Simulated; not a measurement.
With PBE+D3(BJ) in a plane-wave PAW code, Pd in the fcc (Cu type) structure (Fm-3m) relaxes to a = 3.889 Å. Pd has 12 nearest neighbours from 2.75 Å (cuboctahedral).

Electronic character: metallic (no gap).

Measured, for comparison: a (Å) 3.876 [static lattice; 0 K; as given in Daniel Mejia-Rodriguez, S. B. Trickey, Physical review. B. (2018), arXiv:1807.09216] against 3.889. The calculation is for a static lattice.

Symmetry was held in the PBE+D3(BJ) relaxation. No spin polarisation was allowed. The pairwise dispersion correction was not fitted to metals. Spin–orbit coupling is left out wherever it is not named.

Potentials: the earlier of the program's two PAW sets.
